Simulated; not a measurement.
## Data sheet: SnSe (DFT)

SnSe:
```
CELL_PARAMETERS angstrom
      8.61926     0.00000     0.00000
      0.00000     4.11723     0.00000
      0.00000     0.00000     6.17012
ATOMIC_POSITIONS crystal
  Sn 0.61768 0.25000 0.67895
  Sn 0.11768 0.25000 0.82105
  Sn 0.38232 0.75000 0.32105
  Sn 0.88232 0.75000 0.17895
  Se 0.66858 0.25000 0.12240
  Se 0.16858 0.25000 0.37760
  Se 0.33142 0.75000 0.87760
  Se 0.83142 0.75000 0.62240
```

Space group Pnma (No. 62); conventional cell a = 8.6193 Å, b = 4.1172 Å, c = 6.1701 Å, α = β = γ = 90.00°.

Method: plane-wave PAW HSE06. Geometry: relaxed at this level of theory. Other levels are named where they apply.

Cell and energy:

```
Item                  Value
---------------  ----------
Volume per atom    27.37 Å³
Density          6.00 g/cm³
```

Electronic structure:

```
Property                                                                                                                                    Result
----------------------------------------  --------------------------------------------------------------------------------------------------------
Band gap                                                                                                                        0.45 eV (indirect)
Valence-band maximum                      on the Γ–Z line, 34 % of the way from Γ (k = 0.000, 0.000, 0.169 in fractions of the reciprocal vectors)
Conduction-band minimum                                                      at T (k = 0.000, 0.500, 0.500 in fractions of the reciprocal vectors)
Smallest direct gap on the standard path                                                                                                   1.10 eV
Gap with spin–orbit coupling                                                        0.44 eV (at the special points and the edges found without it)
```

Mechanics:

```
Item                                   Value
----------------------------------  --------
Bulk modulus (Birch–Murnaghan fit)  23.7 GPa
Pressure derivative B′                  10.0
```

Charges:

```
Property                     Result
-------------  --------------------
Bader charges  Sn +0.91, Se -0.91 e
```

Measured values beside these (the calculation is for a static lattice, so differences also hold thermal and zero-point effects unless the basis says static lattice):

| quantity | measured | HSE06 | basis and source |
|---|---|---|---|
| gap (eV) | 0.91 | 0.45 (0.44 with spin–orbit coupling) | compiled measured gap; kind and temperature not stated; temperature not stated; as given in Manish Kothakonda, Aaron D. Kaplan, Eric B. Isaacs et al., ACS Materials Au (2022), arXiv:2208.02841 |

Symmetry was held in the HSE06 relaxation. The volume moved by 40 % from the start of the relaxation. The hybrid was solved on a coarse mesh, the path and, where they were found, the r²SCAN edge points; its band edges are the extreme levels among these. Scalar-relativistic: spin–orbit coupling is off unless named, which matters more the heavier the elements.

Potentials: the later of the program's two PAW sets.
